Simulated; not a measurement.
CoP$_{3}$, first-principles data

CoP3:
```xyz
16
Lattice="-3.8451 3.8451 3.8451 3.8451 -3.8451 3.8451 3.8451 3.8451 -3.8451" Properties=species:S:1:pos:R:3 pbc="T T T"
Co     1.9226     1.9226    -1.9226
Co     1.9226     1.9226     1.9226
Co     1.9226    -1.9226     1.9226
Co    -1.9226     1.9226     1.9226
P      1.1704     2.7259     3.8451
P      2.6748     1.1192     0.0000
P      5.0155     1.1192     0.0000
P     -1.1704     2.7259     3.8451
P      3.8451     1.1704     2.7259
P      0.0000     2.6748     1.1192
P      0.0000     5.0155     1.1192
P      3.8451    -1.1704     2.7259
P      2.7259     3.8451     1.1704
P      1.1192     0.0000     2.6748
P      1.1192     0.0000     5.0155
P      2.7259     3.8451    -1.1704
```

Space group Im-3 (No. 204); conventional cell a = b = c = 7.6903 Å, α = β = γ = 90.00°.

Method: the unnamed program at the r²SCAN level (PAW). Geometry: relaxed at this level of theory. Other levels are named where they apply.

Cell and energy:

- Volume per atom = 14.21 Å³
- Density = 4.44 g/cm³
- Formation energy from the elements (no fitted shifts) = -0.51 eV/atom

Electronic structure:

* **Electronic character**: no gap, with almost no states at the Fermi level (zero-gap or semimetallic)
* **Density of states at the Fermi level**: 0.00 states/eV per atom (mean over ±0.08 eV)

Mechanics:

* **Bulk modulus (Birch–Murnaghan fit)**: 157 GPa
* **Pressure derivative B′**: 4.6
* **Elastic constants (relaxed ions, GPa)**: C11 = 342, C12 = 64.7, C44 = 126
* **Mechanical stability**: stable (all eigenvalues of C positive)
* **Hill bulk and shear moduli**: 157 and 131 GPa
* **Young's modulus**: 307 GPa
* **Poisson's ratio**: 0.17
* **Debye temperature from the elastic constants**: 735 K

Charges:

Bader charges: Co +0.19, P -0.06 e

Measured values beside these (the calculation is for a static lattice, so differences also hold thermal and zero-point effects unless the basis says static lattice):

| quantity | measured | r²SCAN | basis and source |
|---|---|---|---|
| gap (eV) | 0.43 | 0.00 | temperature not stated; as given in Sangtae Kim, Miso Lee, Changho Hong et al., Scientific Data (2020), doi:10.1038/s41597-020-00723-8 |
| ΔH_f (eV/atom) | -0.53 | -0.51 | room temperature; 298 K; as given in Amanda Wang, Ryan Kingsbury, Matthew McDermott et al., Scientific Reports (2021), doi:10.1038/s41598-021-94550-5 |

The workflow started from a Materials Project entry (that database holds measured and hypothetical structures alike); the Crystallography Open Database files this formula in space group No. 204, but the cells were not matched. Its standing as an ambient phase is unchecked. Symmetry was held in the r²SCAN relaxation; whether a distortion lowers the energy is not shown. The run is not spin-polarised. As this level gives no gap, shear constants depend on the k-mesh and smearing (Fermi–Dirac, 0.1 eV here). The references are the lowest solids computed at this level, not always the standard phases.

Potentials: the later of the program's two PAW sets.
